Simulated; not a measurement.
# SiNH5 (singlet): B2PLYP, RKS PBE0, RPA-PBE over a scan of the distance N1–H4 along a hydrogen transfer, cc-pVTZ, part 2 of 2

Gaussian basis; cc-pVTZ, all electrons in the functionals, frozen cores in the correlation of double hybrids and RPA.

## Step 12: RPA-PBE, 1.012 Å

Input file in.yaml:

```yaml
crystal:
  periodic: [false, false, false]
  atoms:
    - {symbol: N, position_ang: [-1.844452, 0.025300, -0.018825]}
    - {symbol: H, position_ang: [-2.141731, 0.993134, -0.018825]}
    - {symbol: H, position_ang: [-2.141731, -0.376999, 0.861435]}
    - {symbol: H, position_ang: [-0.831991, 0.025300, -0.018825]}
    - {symbol: Si, position_ang: [0.988548, 0.025300, -0.018825]}
    - {symbol: H, position_ang: [1.600729, -0.848984, 1.071187]}
    - {symbol: H, position_ang: [1.600729, -0.848984, -1.108837]}
basis:
  gaussian: {orbitals: cc-pVTZ}
magnetization: {spin_polarized: true, initial_magnetization: 0}
hamiltonian: {xc: {name: PBE}}
correlation: {method: rpa, electrons: outside_noble_gas}
```

Started as:

```sh
$ dft run in.yaml --threads 2 --pin off --events-out ev --progress --plain --max-ram 24576MiB --backend cuda --devices 0, --max-vram 18GiB
```

The program printed, shortened:

```text
Functional definition: PBE
  name "PBE"
  cite "Perdew, Burke & Ernzerhof, Phys. Rev. Lett. 77, 3865 (1996) doi:10.1103/PhysRevLett.77.3865"
  parent pbe
[...]
760 factors; integrals over basis functions are off by at most 1.4e-3 eV
[...]
mean field -9441.08636470 eV, -346.9535245044 hartree, gradient 6.2e-6 eV, S^2 0.000000; 5 other end points of the search recorded, 0 dependent functions left out
6 core orbitals not correlated: weight in the atoms' cores, before any rotation towards them, 1.000 or more for the frozen orbitals, at most 0.000 for the correlated occupied ones
reference -9420.24719343 eV, -346.1876990857 hartree; 7, 7 occupied and 121, 121 virtual orbitals, 760 factors
Total energy: -9437.77636322 eV, -346.8318841936 hartree
```

It took 20 s on 1 × H100 (card shared with other runs) with 2 threads of AMD EPYC 7R13, shared host; peak host memory 0.88 GiB.

From the report: ⟨S²⟩ of the determinant 0.000 (pure singlet: 0.00).

## Step 13: RPA-PBE, 1.067 Å

Input file in.yaml:

```yaml
crystal:
  periodic: [false, false, false]
  atoms:
    - {symbol: N, position_ang: [-1.845618, 0.025300, -0.018825]}
    - {symbol: H, position_ang: [-2.142898, 0.993134, -0.018825]}
    - {symbol: H, position_ang: [-2.142897, -0.376999, 0.861435]}
    - {symbol: H, position_ang: [-0.778618, 0.025300, -0.018825]}
    - {symbol: Si, position_ang: [0.987382, 0.025300, -0.018825]}
    - {symbol: H, position_ang: [1.599562, -0.848984, 1.071187]}
    - {symbol: H, position_ang: [1.599562, -0.848984, -1.108837]}
basis:
  gaussian: {orbitals: cc-pVTZ}
magnetization: {spin_polarized: true, initial_magnetization: 0}
hamiltonian: {xc: {name: PBE}}
correlation: {method: rpa, electrons: outside_noble_gas}
```

Launched as before.

The program printed, shortened:

```text
Functional definition: PBE
  name "PBE"
  cite "Perdew, Burke & Ernzerhof, Phys. Rev. Lett. 77, 3865 (1996) doi:10.1103/PhysRevLett.77.3865"
  parent pbe
[...]
762 factors; integrals over basis functions are off by at most 1.2e-3 eV
[...]
mean field -9441.05585333 eV, -346.9524032324 hartree, gradient 1.2e-6 eV, S^2 0.000000; 3 other end points of the search recorded, 0 dependent functions left out
6 core orbitals not correlated: weight in the atoms' cores, before any rotation towards them, 1.000 or more for the frozen orbitals, at most 0.000 for the correlated occupied ones
reference -9420.05895063 eV, -346.1807812903 hartree; 7, 7 occupied and 121, 121 virtual orbitals, 762 factors
Total energy: -9437.70068880 eV, -346.8291032103 hartree
```

Wall time 16 s (1 × H100 (card shared with other runs) with 2 threads of AMD EPYC 7R13, shared host); peak host memory 0.87 GiB.

From the report: ⟨S²⟩ of the determinant 0.000 (pure singlet: 0.00).

From 1.012 Å: +0.076 eV.

## Step 14: RPA-PBE, 1.176 Å

Input file in.yaml:

```yaml
crystal:
  periodic: [false, false, false]
  atoms:
    - {symbol: N, position_ang: [-1.847949, 0.025300, -0.018825]}
    - {symbol: H, position_ang: [-2.145229, 0.993134, -0.018825]}
    - {symbol: H, position_ang: [-2.145228, -0.376999, 0.861435]}
    - {symbol: H, position_ang: [-0.671949, 0.025300, -0.018825]}
    - {symbol: Si, position_ang: [0.985051, 0.025300, -0.018825]}
    - {symbol: H, position_ang: [1.597231, -0.848984, 1.071187]}
    - {symbol: H, position_ang: [1.597231, -0.848984, -1.108837]}
basis:
  gaussian: {orbitals: cc-pVTZ}
magnetization: {spin_polarized: true, initial_magnetization: 0}
hamiltonian: {xc: {name: PBE}}
correlation: {method: rpa, electrons: outside_noble_gas}
```

Launched as before.

The program printed, shortened:

```text
Functional definition: PBE
  name "PBE"
  cite "Perdew, Burke & Ernzerhof, Phys. Rev. Lett. 77, 3865 (1996) doi:10.1103/PhysRevLett.77.3865"
  parent pbe
[...]
765 factors; integrals over basis functions are off by at most 1.1e-3 eV
[...]
mean field -9440.77734505 eV, -346.9421682420 hartree, gradient 3.1e-6 eV, S^2 0.000000; 3 other end points of the search recorded, 0 dependent functions left out
6 core orbitals not correlated: weight in the atoms' cores, before any rotation towards them, 1.000 or more for the frozen orbitals, at most 0.000 for the correlated occupied ones
reference -9419.44083381 eV, -346.1580659163 hartree; 7, 7 occupied and 121, 121 virtual orbitals, 765 factors
Total energy: -9437.34741249 eV, -346.8161205450 hartree
```

It took 13 s on 1 × H100 (card shared with other runs) with 2 threads of AMD EPYC 7R13, shared host; peak host memory 0.87 GiB.

From the report: ⟨S²⟩ of the determinant 0.000 (pure singlet: 0.00).

From 1.012 Å: +0.429 eV.

## Step 15: RPA-PBE, 1.284 Å

Input file in.yaml:

```yaml
crystal:
  periodic: [false, false, false]
  atoms:
    - {symbol: N, position_ang: [-1.850259, 0.025300, -0.018825]}
    - {symbol: H, position_ang: [-2.147538, 0.993134, -0.018825]}
    - {symbol: H, position_ang: [-2.147538, -0.376999, 0.861435]}
    - {symbol: H, position_ang: [-0.566259, 0.025300, -0.018825]}
    - {symbol: Si, position_ang: [0.982741, 0.025300, -0.018825]}
    - {symbol: H, position_ang: [1.594922, -0.848984, 1.071187]}
    - {symbol: H, position_ang: [1.594922, -0.848984, -1.108837]}
basis:
  gaussian: {orbitals: cc-pVTZ}
magnetization: {spin_polarized: true, initial_magnetization: 0}
hamiltonian: {xc: {name: PBE}}
correlation: {method: rpa, electrons: outside_noble_gas}
```

Launched as before.

The program printed, shortened:

```text
Functional definition: PBE
  name "PBE"
  cite "Perdew, Burke & Ernzerhof, Phys. Rev. Lett. 77, 3865 (1996) doi:10.1103/PhysRevLett.77.3865"
  parent pbe
[...]
766 factors; integrals over basis functions are off by at most 1.1e-3 eV
[...]
mean field -9440.35203537 eV, -346.9265383995 hartree, gradient 2.2e-6 eV, S^2 0.045768; 7 other end points of the search recorded, 0 dependent functions left out
6 core orbitals not correlated: weight in the atoms' cores, before any rotation towards them, 1.000 or more for the frozen orbitals, at most 0.000 for the correlated occupied ones
reference -9418.72484164 eV, -346.1317536894 hartree; 7, 7 occupied and 121, 121 virtual orbitals, 766 factors
Total energy: -9436.87434716 eV, -346.7987357150 hartree
```

Run time: 14 s. Hardware: 1 × H100 (card shared with other runs) with 2 threads of AMD EPYC 7R13, shared host; peak host memory 0.86 GiB.

From the report: ⟨S²⟩ of the determinant 0.046 (pure singlet: 0.00).

From 1.012 Å: +0.902 eV.

## Step 16: RPA-PBE, 1.393 Å

Input file in.yaml:

```yaml
crystal:
  periodic: [false, false, false]
  atoms:
    - {symbol: N, position_ang: [-1.852590, 0.025300, -0.018825]}
    - {symbol: H, position_ang: [-2.149869, 0.993134, -0.018825]}
    - {symbol: H, position_ang: [-2.149869, -0.376999, 0.861435]}
    - {symbol: H, position_ang: [-0.459590, 0.025300, -0.018825]}
    - {symbol: Si, position_ang: [0.980410, 0.025300, -0.018825]}
    - {symbol: H, position_ang: [1.592591, -0.848984, 1.071187]}
    - {symbol: H, position_ang: [1.592591, -0.848984, -1.108837]}
basis:
  gaussian: {orbitals: cc-pVTZ}
magnetization: {spin_polarized: true, initial_magnetization: 0}
hamiltonian: {xc: {name: PBE}}
correlation: {method: rpa, electrons: outside_noble_gas}
```

The command is unchanged.

The program printed, shortened:

```text
Functional definition: PBE
  name "PBE"
  cite "Perdew, Burke & Ernzerhof, Phys. Rev. Lett. 77, 3865 (1996) doi:10.1103/PhysRevLett.77.3865"
  parent pbe
[...]
766 factors; integrals over basis functions are off by at most 1.1e-3 eV
[...]
mean field -9439.86024025 eV, -346.9084652621 hartree, gradient 2.2e-6 eV, S^2 0.357738; 5 other end points of the search recorded, 0 dependent functions left out
6 core orbitals not correlated: weight in the atoms' cores, before any rotation towards them, 1.000 or more for the frozen orbitals, at most 0.000 for the correlated occupied ones
reference -9418.43710162 eV, -346.1211794385 hartree; 7, 7 occupied and 121, 121 virtual orbitals, 766 factors
Total energy: -9436.32290715 eV, -346.7784706682 hartree
```

Wall time 15 s (1 × H100 (card shared with other runs) with 2 threads of AMD EPYC 7R13, shared host); peak host memory 0.88 GiB.

From the report: ⟨S²⟩ of the determinant 0.358 (pure singlet: 0.00).

From 1.012 Å: +1.453 eV.

## Step 17: Against the wave-function levels

No level is safe as a reference over these points; UCCSD(T) serves as a yardstick only. It comes from earlier runs at the same points. Energies in eV, counted from 1.012 Å; blanks weren't run or aren't comparable.

| level | 1.012 Å | 1.067 Å | 1.176 Å | 1.284 Å | 1.393 Å |
| --- | --- | --- | --- | --- | --- |
| UCCSD(T) | 0.000 | 0.096 | 0.519 | 1.074 | 1.586 |
| B2PLYP | 0.000 | 0.096 | 0.522 | 1.045 | 1.515 |
| RKS PBE0 | 0.000 | 0.070 | 0.434 | 0.949 | 1.564 |
| RPA-PBE | 0.000 | 0.076 | 0.429 | 0.902 | 1.453 |

Largest miss and mean time a point (UCCSD(T) took 21 s a point; shared hosts):

| level | largest miss (eV) | where | time a point |
| --- | --- | --- | --- |
| B2PLYP | -0.071 | 1.393 Å | 16 s |
| RKS PBE0 | -0.125 | 1.284 Å | 11 s |
| RPA-PBE | -0.172 | 1.284 Å | 15 s |

## Step 18: Summary of results

This closing draws on all 2 parts.

| quantity | value |
| --- | --- |
| span of the UCCSD(T) curve | 1.586 eV |
| largest miss, B2PLYP | -0.071 eV (1.393 Å) |
| largest miss, RKS PBE0 | -0.125 eV (1.284 Å) |
| largest miss, RPA-PBE | -0.172 eV (1.284 Å) |

What this shows: Of the functionals, B2PLYP keep the smallest largest miss at the points compared (at most 0.071 eV) and RPA-PBE strays most (0.172 eV, at 1.284 Å). B2PLYP, RPA-PBE clearly break the spin symmetry at some points (⟨S²⟩ up to 0.78 above the pure value), so energy there is bought with a mixed spin. Functionals and the yardstick converge differently with the basis, so part of each miss in cc-pVTZ is the basis. The yardstick itself may be off where one determinant is a poor start.
